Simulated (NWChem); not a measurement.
# One shape, several levels: triplet AlCl

Aim: a comparison of 4 runs (UHF/STO-3G, UHF/3-21G, UB3LYP/6-31G*) of triplet AlCl. 

The results are computed with NWChem 7.3.0.

2 further runs of the same task are left out: 2 set aside as unsound or not needed.

**Experimental background.**

For the free AlCl molecule, ultraviolet absorption in laser-ablated gas cooled by helium puts the A¹Π(v′=0) ← X¹Σ⁺(v=0) Q branch of Al³⁵Cl, a peak of overlapping lines, at 38237.4877 ± 0.0005 cm⁻¹ [1]. Laser-induced fluorescence in a cryogenic buffer-gas beam used the same Q transitions, at a nominal wavelength of 261.5 nm [2]. A Dunham fit to the absorption data, which cover only the 0–0 and 1–1 bands, gives a minimum-to-minimum energy Tₑ of 38253.22 ± 0.02 cm⁻¹ [1]. The Q-branch peak lies about 16 cm⁻¹ below this, chiefly because the zero-point energy is smaller in the A state.

For the A state, the fit gives harmonic frequencies ωₑ of 452.54 ± 0.05 cm⁻¹ (Al³⁵Cl) and 447.19 ± 0.05 cm⁻¹ (Al³⁷Cl) [1]; anharmonicity puts the fundamentals about 11 cm⁻¹ lower. The rotational constants Bₑ are 0.24535 ± 0.00002 and 0.23958 ± 0.00002 cm⁻¹, respectively [1]. The equilibrium bond length is reported as 2.1220 Å [1], but Bₑ implies a bond about 0.002 Å longer, so the third decimal is doubtful.

For the a³Π₁ state, two experimental Tₑ values quoted from earlier work are 24593.84 and 24855.46 cm⁻¹ [1]. Their difference is close to the zero-point energy of the triplet state, so the higher value may refer to its v=0 level, counted from the ground-state minimum, rather than to its own minimum. The same two experiments give a³Π₁–a³Π₀ splittings of 65.84 and 62.36 cm⁻¹, and a³Π₂–a³Π₁ splittings of 64.16 and 64.29 cm⁻¹ [1]; the spread is thus much larger for the lower interval.

Sources

[1] "Spectroscopy on the $A^1\Pi \leftarrow X^1\Sigma^+$ Transition of Buffer-Gas Cooled AlCl" (2021, arXiv:2105.01211)
[2] "Low Duty Cycle Pulsed UV Technique for Spectroscopy of Aluminum Monochloride" (2024, arXiv:2406.03483)

The runs below aren't set against these values.

### 1 Starting point

The species is AlCl (2 atoms), meant as a triplet with charge 0. SMILES of the parent species: `[Al][Cl]`. The bond length is the one measured for the parent species. That shape belongs to the parent species and isn't relaxed for this state.

Bond lengths: Al1–Cl2 2.130 Å.

### 2 A single-point energy at UHF/STO-3G (run 1)

Contents of calc.xyz:

```xyz
2

Al     0.000000     0.000000     0.000000
Cl     0.000000     0.000000     2.130113
```

Contents of run.py:

```python
from ase.io import read
from ase.calculators.nwchem import NWChem

molecule = read('calc.xyz')

calc = NWChem(
    label='calc',
    theory='scf',
    memory='2200 mb',
    basis='STO-3G',
    basispar='spherical bse',
    scf={'nopen': '2', 'uhf': None, 'thresh': '1e-08', 'maxiter': '80'},
    task='energy',
)
molecule.calc = calc

print(f"energy = {molecule.get_potential_energy():.6f} eV")
```

Command:

```
export ASE_NWCHEM_COMMAND="nwchem PREFIX.nwi > PREFIX.nwo"
python run.py
```

Output:

```text
energy = -18871.467566 eV
```

The calculator wrote calc.nwi:

```
title "calc"

permanent_dir calc

scratch_dir calc

start calc

geometry units angstrom nocenter noautosym noautoz
  Al 0.0000000000000000e+00 0.0000000000000000e+00 0.0000000000000000e+00
  Cl 0.0000000000000000e+00 0.0000000000000000e+00 2.1301130000000001e+00
end

memory 2200 mb

basis spherical bse noprint
   * library STO-3G
end

scf
  nopen 2
  uhf
  thresh 1e-08
  maxiter 80
end

task scf energy
```

calc.nwo:

```text
Northwest Computational Chemistry Package (NWChem) 7.3.0
             --------------------------------------------------------

           Job information
           ---------------

    nwchem branch   = 7.3.0
    use scalapack   = T
    input           = calc.nwi
    prefix          = calc.
    data base       = calc/calc.db
    status          = startup
    nproc           =        1

           Memory information
           ------------------

    heap     =     72089598 doubles =      550.0 Mbytes
    stack    =     72089595 doubles =      550.0 Mbytes
    global   =    144179200 doubles =     1100.0 Mbytes (distinct from heap & stack)
    total    =    288358393 doubles =     2200.0 Mbytes
    verify   = yes
    hardfail = no

[... 33 lines left out ...]
            Nuclear Dipole moment (a.u.)
[... 57 lines left out ...]
 1-e energy   =   -1076.073369
[... 7 lines left out ...]
         Quadratically convergent UHF
[... 14 lines left out ...]
       Final UHF  results
[... 3 lines left out ...]
      One electron energy =  -1076.913159921179
[... 1 line left out ...]
 Nuclear repulsion energy =     54.902332425056
[... 30 lines left out ...]
          Final beta eigenvalues
[... 119 lines left out ...]
                     UHF Final Beta Molecular Orbital Analysis
[... 129 lines left out ...]
   Mulliken analysis of the spin density
   -------------------------------------

    Atom       Charge   Shell Charges
 -----------   ------   -------------------------------------------------------
    1 Al  13     1.90   0.00  0.01  0.04  0.72  1.12
    2 Cl  17     0.10   0.00  0.00  0.00  0.00  0.10

       Multipole analysis of the density wrt the origin
       ------------------------------------------------

     L   x y z        total         alpha         beta         nuclear
     -   - - -        -----         -----         ----         -------
     0   0 0 0     -0.000000    -16.000000    -14.000000     30.000000

     1   1 0 0      0.000000     -0.000000      0.000000      0.000000
[... 8 lines of this table left out ...]
     2   0 0 2    -23.263921   -151.651738   -147.067956    275.455773

 Task  times  cpu:        0.3s     wall:        0.3s
 Total times  cpu:        0.4s     wall:        0.4s
```

It took 1.5 s on 1 thread of Intel Xeon Platinum 8488C (Sapphire Rapids), shared host; peak memory 0.1 GiB.

### 3 The energy at UHF/3-21G (run 2)

Contents of alcl.nw:

```
start alcl
memory stack 880 mb heap 220 mb global 1100 mb
geometry units angstrom noautosym nocenter noautoz
  Al     0.000000     0.000000     0.000000
  Cl     0.000000     0.000000     2.130113
end
basis spherical bse
  * library 3-21G
end
scf
  triplet
  uhf
  thresh 1e-08
  maxiter 80
end
task scf energy
```

Command:

```
nwchem alcl.nw > alcl.out
```

Output:

```text
[...]
  functions       =    26
[...]
  wavefunction    = UHF
[...]
         Total SCF energy =   -697.872442264471
      One electron energy =  -1077.505328826304
      Two electron energy =    324.730554136777
 Nuclear repulsion energy =     54.902332425056
                       Sz =      1.0000
                 Sz(Sz+1) =      2.0000
                      S^2 =      2.0025
[...]
```

Run time: 1.2 s. Hardware: 1 thread of Intel Xeon Platinum 8488C (Sapphire Rapids), shared host; peak memory 0.1 GiB.

Run 3 isn't shown in full; the table further down has it.

### 4 The energy at UB3LYP/6-31G(d) (Cartesian functions) (run 4)

Contents of run.xyz:

```xyz
2

Al     0.000000     0.000000     0.000000
Cl     0.000000     0.000000     2.130113
```

Contents of run.nw:

```
start run
memory stack 880 mb heap 220 mb global 1100 mb

geometry noautosym nocenter noautoz
  load format xyz run.xyz
end

basis cartesian
  * library 6-31G*
end

dft
  xc b3lyp
  mult 3
  grid xfine
  convergence energy 1e-08
  maxiter 100
  mulliken
  print medium
end

task dft energy
```

Command:

```
nwchem run.nw > run.out
```

Output:

```text
[...]
          Wavefunction type:  spin polarized.
          No. of atoms     :     2
          No. of electrons :    30
[...]
          Charge           :     0
          Spin multiplicity:     3
[...]
          AO basis - number of functions:    38
[...]
              XC Information
              --------------
                         B3LYP Method XC Potential
                     Hartree-Fock (Exact) Exchange  0.200
                        Slater Exchange Functional  0.800 local
                    Becke 1988 Exchange Functional  0.720 non-local
              Lee-Yang-Parr Correlation Functional  0.810
                  VWN I RPA Correlation Functional  0.190 local
[...]
 d= 0,ls=0.0,diis     1   -702.5325503125 -7.57D+02  2.09D-02  7.97D-02     0.7
[...]
 d= 0,ls=0.0,diis    10   -702.5747772289 -6.14D-09  8.68D-07  1.63D-10     5.3
[...]
         Total DFT energy =     -702.574777228896
      One electron energy =    -1081.462245071281
           Coulomb energy =      370.890578240977
    Exchange-Corr. energy =      -46.905442823648
 Nuclear repulsion energy =       54.902332425056
[...]
      Total Density - Mulliken Population Analysis
     ---------------------------------------------
    Atom       Charge   Shell Charges
 -----------   ------   -------------------------------------------------------
    1 Al  13    12.79   2.00  1.99  5.96  1.01  1.08  0.28  0.44  0.02
    2 Cl  17    17.21   2.00  1.99  5.97  1.47  3.61  0.54  1.68 -0.03
[...]
      <S2> =      2.0014 (Exact =     2.0000)
[...]
```

Run time: 6 s. Hardware: 1 thread of Intel Xeon Platinum 8488C (Sapphire Rapids), shared host; peak memory 0.12 GiB.

### 5 Overview of the runs

| run | level | iteration cap | module | energy (Eh) | dipole moment (D) | HOMO energy (eV) | ⟨S²⟩ | wall time |
| --- | --- | --- | --- | --- | --- | --- | --- | --- |
| 1 | UHF/STO-3G | 80 | scf | -693.513647 | 5.16 | -2.28 | 2.001 | 1.5 s |
| 2 | UHF/3-21G | 80 | scf | -697.872442 | 3.72 | -6.76 | 2.002 | 1.2 s |
| 3 | UB3LYP/6-31G* (spherical functions) | 100 | dft | -702.569995 | 2.11 | -3.95 | 2.001 | 5.4 s |
| 4 | UB3LYP/6-31G* (Cartesian functions) | 100 | dft | -702.574777 | 2.11 | -3.95 | 2.001 | 6 s |

### 6 What came out

| quantity | value |
| --- | --- |
| run 4: total energy | -702.57478 Eh |
| run 4: dipole moment | 2.11 D |
| run 4: HOMO energy (highest over α and β) | -3.95 eV |
| run 4: ⟨S²⟩ | 2.001 |

The dipole moment (its size) runs from 2.11 D (UB3LYP/6-31G*) to 5.16 D (UHF/STO-3G). The two ends differ in method and basis. In run 1 the basis is minimal, so the values are rough. All runs together took 14 s, the longest 6 s.
